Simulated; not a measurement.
# CH3B (triplet): one geometry, many settings at a displaced geometry (v1)

What do other methods and options give for CH3B (triplet) at this geometry, and how long do they take?

Method: the settings change from run to run; program: unnamed code, Gaussian basis.

22 further runs of the same task are left out: 1 for a mislabelled method, 6 that didn't finish, 15 set aside as unsound or not needed.

## 1. The system

The geometry is a PBE0/def2-TZVP stationary point (not a proven minimum) with its atoms shifted at random (size 0.040 Å).

5 atoms, charge 0, spin multiplicity 3.

Atoms are counted from 1 here; the program's logs count them from 0.

Bond lengths: B1–C2 1.520 Å, B1–H3 1.186 Å, C2–H4 1.095 Å, C2–H5 1.127 Å. Angles: C2–B1–H3 125.6°, B1–C2–H4 123.5°, B1–C2–H5 126.3°, H4–C2–H5 109.6°.

## 2. MP2 on ROHF/6-31G*

The input, in.yaml:

```yaml
crystal:
  periodic: [false, false, false]
  atoms:
    - {symbol: B, position_ang: [0.004542, -0.160005, 0.832971]}
    - {symbol: C, position_ang: [0.003709, 0.059577, -0.670683]}
    - {symbol: H, position_ang: [0.051673, 0.693670, 1.655475]}
    - {symbol: H, position_ang: [-0.051104, 1.049372, -1.136180]}
    - {symbol: H, position_ang: [-0.093488, -0.736776, -1.461693]}
basis:
  gaussian: {orbitals: "6-31G*"}
magnetization: {spin_polarized: false, initial_magnetization: 2}
correlation: {method: mp2, electrons: valence}
```

Started as:

```sh
> dft run in.yaml --threads 1 --pin off --events-out ev --progress --plain --max-ram 2393MiB
```

The program printed:

```text
Functional definition: HF
  name "HF"
  cite "Fock, Z. Phys. 61, 126 (1930) doi:10.1007/BF01340294"
  parent pbe
  exchange = exact_x
  correlation = 0
381 factors; integrals over basis functions are off by at most 7.2e-4 eV
mean field evaluation 1: about -1745.3107 eV, gradient 1.4e1 eV
mean field evaluation 2: about -1745.3119 eV, gradient 1.4e1 eV
mean field evaluation 4: about -1746.4313 eV, gradient 7.4e-1 eV
mean field evaluation 8: about -1746.4340 eV, gradient 6.2e-4 eV
mean field -1746.43402555 eV, -64.1802666634 hartree, gradient 2.1e-6 eV, S^2 2.000000; 0 other end points of the search recorded, 0 dependent functions left out
mean field evaluation 16: about -1746.5192 eV, gradient 1.7e-1 eV
2 core orbitals not correlated: weight in the atoms' cores, before any rotation towards them, 1.000 or more for the frozen orbitals, at most 0.000 for the correlated occupied ones
reference -1746.43402555 eV, -64.1802666634 hartree; 6, 4 occupied and 28, 30 virtual orbitals, 381 factors
second order -4.37657539 eV of doubles, -0.05570986 eV of singles
Total energy: -1750.86631081 eV, -64.3431501424 hartree
```

Run time: 1.2 s. Hardware: 1 thread of AMD EPYC, shared host.

## 3. BCCD on ROHF/def2-SVP

in.yaml, as its differences from that of step 2:

```diff
@@ -9,4 +9,4 @@
 basis:
-  gaussian: {orbitals: "6-31G*"}
+  gaussian: {orbitals: def2-SVP}
 magnetization: {spin_polarized: false, initial_magnetization: 2}
-correlation: {method: mp2, electrons: valence}
+correlation: {method: bccd, electrons: valence, diis_vectors: 12}
```

The command is unchanged.

The program printed, shortened:

```text
Functional definition: HF
  name "HF"
  cite "Fock, Z. Phys. 61, 126 (1930) doi:10.1007/BF01340294"
  parent pbe
[...]
448 factors; integrals over basis functions are off by at most 1.0e-3 eV
[...]
mean field -1745.20103192 eV, -64.1349549832 hartree, gradient 2.2e-6 eV, S^2 2.000000; 0 other end points of the search recorded, 0 dependent functions left out
[...]
2 core orbitals not correlated: weight in the atoms' cores, before any rotation towards them, 1.000 or more for the frozen orbitals, at most 0.000 for the correlated occupied ones
reference -1745.20103192 eV, -64.1349549832 hartree; 6, 4 occupied and 35, 37 virtual orbitals, 448 factors
second order -4.83131367 eV of doubles, -0.05424226 eV of singles
cycle   1  -5.52102575 eV  change   -6.3e-1 eV  update   5.2e-2
[...]
cycle  11  -5.72788533 eV  change   -1.0e-6 eV  update   6.7e-6
Total energy: -1750.92891725 eV, -64.3454508867 hartree
```

Wall time 4.9 s (1 thread of AMD EPYC, shared host).

From the report: correlation -5.7279 eV; largest double amplitude 0.03.

## 4. MP2 on ROHF/cc-pVDZ

in.yaml, as its differences from that of step 3:

```diff
@@ -9,4 +9,4 @@
 basis:
-  gaussian: {orbitals: def2-SVP}
+  gaussian: {orbitals: cc-pVDZ}
 magnetization: {spin_polarized: false, initial_magnetization: 2}
-correlation: {method: bccd, electrons: valence, diis_vectors: 12}
+correlation: {method: mp2, electrons: valence}
```

Launched as before.

The program printed:

```text
Functional definition: HF
  name "HF"
  cite "Fock, Z. Phys. 61, 126 (1930) doi:10.1007/BF01340294"
  parent pbe
  exchange = exact_x
  correlation = 0
393 factors; integrals over basis functions are off by at most 1.1e-3 eV
mean field evaluation 1: about -1745.4650 eV, gradient 1.4e1 eV
mean field evaluation 2: about -1745.4655 eV, gradient 1.4e1 eV
mean field evaluation 4: about -1746.6386 eV, gradient 1.0e0 eV
mean field evaluation 8: about -1746.6441 eV, gradient 4.6e-4 eV
mean field -1746.64406957 eV, -64.1879856389 hartree, gradient 1.8e-6 eV, S^2 2.000000; 0 other end points of the search recorded, 0 dependent functions left out
mean field evaluation 16: about -1746.7310 eV, gradient 1.8e-1 eV
2 core orbitals not correlated: weight in the atoms' cores, before any rotation towards them, 1.000 or more for the frozen orbitals, at most 0.000 for the correlated occupied ones
reference -1746.64406957 eV, -64.1879856389 hartree; 6, 4 occupied and 35, 37 virtual orbitals, 393 factors
second order -4.83166171 eV of doubles, -0.05688006 eV of singles
Total energy: -1751.53261134 eV, -64.3676362355 hartree
```

Run time: 1.9 s. Hardware: 1 thread of AMD EPYC, shared host.

## 5. CCSD(T) on ROHF/cc-pVDZ

in.yaml, as its differences from that of step 4:

```diff
@@ -9,4 +9,4 @@
 basis:
-  gaussian: {orbitals: cc-pVDZ}
+  gaussian: {orbitals: cc-pVDZ, point_charges: [{charge: -1.00, position_ang: [4.375, -0.807, 0.311]}]}
 magnetization: {spin_polarized: false, initial_magnetization: 2}
-correlation: {method: mp2, electrons: valence}
+correlation: {method: ccsd_t, electrons: outside_noble_gas}
```

Same command.

The program printed, shortened:

```text
Functional definition: HF
  name "HF"
  cite "Fock, Z. Phys. 61, 126 (1930) doi:10.1007/BF01340294"
  parent pbe
[...]
393 factors; integrals over basis functions are off by at most 1.1e-3 eV
[...]
mean field -1746.69034433 eV, -64.1896862048 hartree, gradient 1.6e-6 eV, S^2 2.000000; 0 other end points of the search recorded, 0 dependent functions left out
[...]
2 core orbitals not correlated: weight in the atoms' cores, before any rotation towards them, 1.000 or more for the frozen orbitals, at most 0.000 for the correlated occupied ones
reference -1746.69034433 eV, -64.1896862048 hartree; 6, 4 occupied and 35, 37 virtual orbitals, 393 factors
second order -4.82489666 eV of doubles, -0.05805630 eV of singles
cycle   1  -5.53418730 eV  change   -6.5e-1 eV  update   5.4e-2
[...]
cycle  11  -5.76312137 eV  change   -7.3e-7 eV  update   5.9e-6
perturbative correction -0.13493023 eV, -0.0049585944 hartree
Total energy: -1752.58839593 eV, -64.4064356033 hartree
```

Wall time 4.2 s (1 thread of AMD EPYC, shared host).

From the report: correlation -5.8981 eV; T1 0.015; largest double amplitude 0.03.

## 6. CASSCF(2,3)/def2-SVP

in.yaml, as its differences from that of step 5:

```diff
@@ -9,4 +9,5 @@
 basis:
-  gaussian: {orbitals: cc-pVDZ, point_charges: [{charge: -1.00, position_ang: [4.375, -0.807, 0.311]}]}
+  gaussian: {orbitals: def2-SVP}
 magnetization: {spin_polarized: false, initial_magnetization: 2}
-correlation: {method: ccsd_t, electrons: outside_noble_gas}
+correlation: {active_space: {window: {electrons: 2, orbitals: 3}}}
+accuracy: high
```

Same command.

The program printed:

```text
Functional definition: HF
  name "HF"
  cite "Fock, Z. Phys. 61, 126 (1930) doi:10.1007/BF01340294"
  parent pbe
  exchange = exact_x
  correlation = 0
974 factors; integrals over basis functions are off by at most 3.2e-9 eV
mean field evaluation 1: about -1744.0395 eV, gradient 1.4e1 eV
mean field evaluation 2: about -1744.0403 eV, gradient 1.4e1 eV
mean field evaluation 4: about -1745.1959 eV, gradient 1.0e0 eV
mean field evaluation 8: about -1745.2010 eV, gradient 5.6e-4 eV
mean field -1745.20103950 eV, -64.1349552618 hartree, gradient 2.1e-8 eV, S^2 2.000000; 0 other end points of the search recorded, 0 dependent functions left out
reference -1745.20103950 eV, -64.1349552618 hartree; 8, 6 occupied and 35, 37 virtual orbitals, 974 factors
state -1745.20103950 eV, -64.1349552618 hartree
Total energy: -1745.20103950 eV, -64.1349552618 hartree
```

It took 2.9 s on 1 thread of AMD EPYC, shared host.

From the report: 9 determinants; active occupations 1.00, 1.00, 0.00. With so small a space the active step adds no correlation: the energy is the mean field's.

## 7. CCSDT on UHF/STO-3G

in.yaml, as its differences from that of step 6:

```diff
@@ -9,5 +9,5 @@
 basis:
-  gaussian: {orbitals: def2-SVP}
-magnetization: {spin_polarized: false, initial_magnetization: 2}
-correlation: {active_space: {window: {electrons: 2, orbitals: 3}}}
-accuracy: high
+  gaussian: {orbitals: STO-3G}
+magnetization: {spin_polarized: true, initial_magnetization: 2}
+correlation: {method: ccsdt, electrons: valence}
+output: {forces: true}
```

Launched as before.

The program printed, shortened:

```text
Functional definition: HF
  name "HF"
  cite "Fock, Z. Phys. 61, 126 (1930) doi:10.1007/BF01340294"
  parent pbe
[...]
205 factors; integrals over basis functions are off by at most 3.6e-8 eV
[...]
mean field -1724.53702109 eV, -63.3755665917 hartree, gradient 2.3e-6 eV, S^2 2.007286; 1 other end points of the search recorded, 0 dependent functions left out
determinant -1724.53702109 eV, -63.3755665917 hartree, with singles and doubles -1726.94578475 eV, -63.4640870238 hartree
determinant -1721.31824471 eV, -63.2572787418 hartree, with singles and doubles -1723.72886718 eV, -63.3458674833 hartree
2 core orbitals not correlated: weight in the atoms' cores, before any rotation towards them, 1.000 or more for the frozen orbitals, at most 0.000 for the correlated occupied ones
reference -1724.53702109 eV, -63.3755665917 hartree; 6, 4 occupied and 5, 7 virtual orbitals, 205 factors
second order -1.66766346 eV of doubles, -0.00000000 eV of singles
cycle   1  -2.12137405 eV  change   -4.5e-1 eV  update   5.7e-2
[...]
cycle  15  -2.43849393 eV  change    7.9e-7 eV  update   5.0e-7
[...]
Total energy: -1726.97551501 eV, -63.4651795906 hartree
Atom 0 at     0.004542    -0.160005     0.832971 Å, force     0.140008    -0.450740     0.482161 eV/Å
Atom 1 at     0.003709     0.059577    -0.670683 Å, force    -0.359524    -0.603666    -0.699314 eV/Å
Atom 2 at     0.051673     0.693670     1.655475 Å, force    -0.040506     0.102664    -0.135047 eV/Å
Atom 3 at    -0.051104     1.049372    -1.136180 Å, force     0.118257     0.842050    -0.249533 eV/Å
Atom 4 at    -0.093488    -0.736776    -1.461693 Å, force     0.141764     0.109692     0.601733 eV/Å
Dipole moment:    -0.014004    -0.006239    -0.184062 e Å
```

Run time: 4.6 s. Hardware: 1 thread of AMD EPYC, shared host.

From the report: ⟨S²⟩ of the determinant 2.007 (pure triplet: 2.00); correlation -2.4385 eV; T1 0.013; largest double amplitude 0.05.

## 8. CISD/cc-pVDZ

in.yaml, as its differences from that of step 7:

```diff
@@ -9,5 +9,5 @@
 basis:
-  gaussian: {orbitals: STO-3G}
-magnetization: {spin_polarized: true, initial_magnetization: 2}
-correlation: {method: ccsdt, electrons: valence}
-output: {forces: true}
+  gaussian: {orbitals: cc-pVDZ}
+magnetization: {spin_polarized: false, initial_magnetization: 2}
+correlation: {active_space: {ras: {orbitals: [4, 2, 35], electrons: 10, max_holes: 2, max_particles: 2}, fixed_orbitals: true}}
+scf: {lower_state_search: off}
```

The command is unchanged.

The program printed:

```text
Functional definition: HF
  name "HF"
  cite "Fock, Z. Phys. 61, 126 (1930) doi:10.1007/BF01340294"
  parent pbe
  exchange = exact_x
  correlation = 0
these checks for a lower state are left out or cut short: stability, starts, cluster_reference, orbital_swaps, neighbouring_geometries, increment
393 factors; integrals over basis functions are off by at most 1.1e-3 eV
mean field evaluation 1: about -1745.4650 eV, gradient 1.4e1 eV
mean field evaluation 2: about -1745.4655 eV, gradient 1.4e1 eV
mean field evaluation 4: about -1746.6386 eV, gradient 1.0e0 eV
mean field evaluation 8: about -1746.6441 eV, gradient 4.6e-4 eV
mean field -1746.64406957 eV, -64.1879856389 hartree, gradient 1.8e-6 eV, S^2 2.000000; 0 other end points of the search recorded, 0 dependent functions left out
reference -1746.64406957 eV, -64.1879856389 hartree; 8, 6 occupied and 35, 37 virtual orbitals, 393 factors
state -1752.07733597 eV, -64.3876544964 hartree
Total energy: -1752.07733597 eV, -64.3876544964 hartree
Checks for a lower state left out: stability, starts, cluster_reference, orbital_swaps, neighbouring_geometries, increment
```

It took 4.7 s on 1 thread of AMD EPYC, shared host.

From the report: 175,701 determinants.

## 9. CCSD/6-31G

The input, in.yaml:

```yaml
crystal:
  periodic: [false, false, false]
  atoms:
    - {symbol: B, position_ang: [0.004542, -0.160005, 0.832971]}
    - {symbol: C, position_ang: [0.003709, 0.059577, -0.670683]}
    - {symbol: H, position_ang: [0.051673, 0.693670, 1.655475]}
    - {symbol: H, position_ang: [-0.051104, 1.049372, -1.136180]}
    - {symbol: H, position_ang: [-0.093488, -0.736776, -1.461693]}
basis:
  gaussian: {orbitals: 6-31G}
magnetization: {spin_polarized: true, initial_magnetization: 2}
hamiltonian: {xc: {name: B3LYP}}
correlation: {method: ccsd, electrons: outside_noble_gas}
output: {forces: true}
```

Launched as before.

The program printed, shortened:

```text
Functional definition: B3LYP
  name "B3LYP"
  cite "Stephens, Devlin, Chabalowski & Frisch, J. Phys. Chem. 98, 11623 (1994) doi:10.1021/j100096a001"
  cite "Becke, Phys. Rev. A 38, 3098 (1988) doi:10.1103/PhysRevA.38.3098"
  cite "Lee, Yang & Parr, Phys. Rev. B 37, 785 (1988) doi:10.1103/PhysRevB.37.785"
  cite "Vosko, Wilk & Nusair, Can. J. Phys. 58, 1200 (1980) doi:10.1139/p80-159"
[...]
349 factors; integrals over basis functions are off by at most 2.6e-4 eV
[...]
mean field -1757.82199318 eV, -64.5987667547 hartree, gradient 8.4e-6 eV, S^2 2.001741; 0 other end points of the search recorded, 0 dependent functions left out
2 core orbitals not correlated: weight in the atoms' cores, before any rotation towards them, 1.000 or more for the frozen orbitals, at most 0.000 for the correlated occupied ones
reference -1745.74630115 eV, -64.1549932579 hartree; 6, 4 occupied and 16, 18 virtual orbitals, 349 factors
second order -3.01902497 eV of doubles, -0.10954274 eV of singles
cycle   1  -3.54700276 eV  change   -4.2e-1 eV  update   4.8e-2
[...]
cycle  12  -3.74468215 eV  change    1.8e-7 eV  update   1.4e-6
[...]
Total energy: -1749.49098330 eV, -64.2926077888 hartree
Atom 0 at     0.004542    -0.160005     0.832971 Å, force     0.138733    -0.511831     0.202587 eV/Å
Atom 1 at     0.003709     0.059577    -0.670683 Å, force    -0.493410    -0.504645    -1.514351 eV/Å
Atom 2 at     0.051673     0.693670     1.655475 Å, force    -0.016348     0.335673     0.388224 eV/Å
Atom 3 at    -0.051104     1.049372    -1.136180 Å, force     0.167113     0.299417     0.058188 eV/Å
Atom 4 at    -0.093488    -0.736776    -1.461693 Å, force     0.203912     0.381387     0.865352 eV/Å
Dipole moment:    -0.020786     0.096988    -0.278928 e Å
```

Wall time 6 s (1 thread of AMD EPYC, shared host).

From the report: ⟨S²⟩ of the determinant 2.002 (pure triplet: 2.00); correlation -3.7447 eV; T1 0.012; largest double amplitude 0.04. The orbitals are Kohn-Sham ones, so correlation energy and T1 don't compare with those on Hartree-Fock orbitals.

## 10. CCSD on ROHF/cc-pVDZ

in.yaml, as its differences from that of step 9:

```diff
@@ -9,6 +9,6 @@
 basis:
-  gaussian: {orbitals: 6-31G}
-magnetization: {spin_polarized: true, initial_magnetization: 2}
-hamiltonian: {xc: {name: B3LYP}}
+  gaussian: {orbitals: cc-pVDZ}
+magnetization: {spin_polarized: false, initial_magnetization: 2}
 correlation: {method: ccsd, electrons: outside_noble_gas}
+accuracy: high
 output: {forces: true}
```

Launched as before.

The program printed, shortened:

```text
Functional definition: HF
  name "HF"
  cite "Fock, Z. Phys. 61, 126 (1930) doi:10.1007/BF01340294"
  parent pbe
[...]
953 factors; integrals over basis functions are off by at most 3.1e-9 eV
[...]
mean field -1746.64408215 eV, -64.1879861011 hartree, gradient 1.5e-8 eV, S^2 2.000000; 0 other end points of the search recorded, 0 dependent functions left out
[...]
2 core orbitals not correlated: weight in the atoms' cores, before any rotation towards them, 1.000 or more for the frozen orbitals, at most 0.000 for the correlated occupied ones
reference -1746.64408215 eV, -64.1879861011 hartree; 6, 4 occupied and 35, 37 virtual orbitals, 953 factors
second order -4.83167456 eV of doubles, -0.05687997 eV of singles
cycle   1  -5.53871162 eV  change   -6.5e-1 eV  update   5.4e-2
[...]
cycle  25  -5.76728273 eV  change  -4.8e-10 eV  update   1.1e-9
[...]
Total energy: -1752.41136488 eV, -64.3999298323 hartree
Atom 0 at     0.004542    -0.160005     0.832971 Å, force     0.136627    -0.478145    -0.025274 eV/Å
Atom 1 at     0.003709     0.059577    -0.670683 Å, force    -0.468782    -0.663381    -1.242238 eV/Å
Atom 2 at     0.051673     0.693670     1.655475 Å, force    -0.016570     0.371471     0.440470 eV/Å
Atom 3 at    -0.051104     1.049372    -1.136180 Å, force     0.155866     0.415530     0.025218 eV/Å
Atom 4 at    -0.093488    -0.736776    -1.461693 Å, force     0.192859     0.354525     0.801824 eV/Å
Dipole moment:    -0.017529     0.124974    -0.293843 e Å
```

Run time: 22 s. Hardware: 1 thread of AMD EPYC, shared host.

From the report: correlation -5.7673 eV; T1 0.015; largest double amplitude 0.03.

## 11. The runs in one table

Where basis and cores are those of an earlier UCCSDT(Q)/cc-pVDZ run (-1752.5762 eV), and the state is the same kind, the miss against it is given.

```csv
level,correlated,functions,energy (eV),from UCCSDT(Q) (meV),time
MP2 on ROHF/6-31G*,valence,36,-1750.8663,,1.2 s
BCCD on ROHF/def2-SVP,valence,43,-1750.9289,,4.9 s
MP2 on ROHF/cc-pVDZ,valence,43,-1751.5326,1043.6,1.9 s
CCSD(T) on ROHF/cc-pVDZ (beside a point charge),outside noble gas,43,-1752.5884,,4.2 s
"CASSCF(2,3)/def2-SVP",,43,-1745.2010,,2.9 s
CCSDT on UHF/STO-3G,valence,13,-1726.9755,,4.6 s
CISD/cc-pVDZ,outside noble gas,43,-1752.0773,498.9,4.7 s
CCSD/6-31G (on B3LYP orbitals),outside noble gas,24,-1749.4910,,6 s
CCSD on ROHF/cc-pVDZ,outside noble gas,43,-1752.4114,164.9,22 s
```

## 12. What came out

```
quantity                       value
    runs                           9
quickest   MP2 on ROHF/6-31G*, 1.2 s
 slowest  CCSD on ROHF/cc-pVDZ, 22 s
```

**Reading.** Total energies in different bases, with other cores or another treatment of relativity can't be set against each other. CCSD on ROHF/cc-pVDZ took 18 times as long as MP2 on ROHF/6-31G*; the jobs differ in more than the method. Among the correlated runs with a miss given, it spans +165 to +1044 meV.
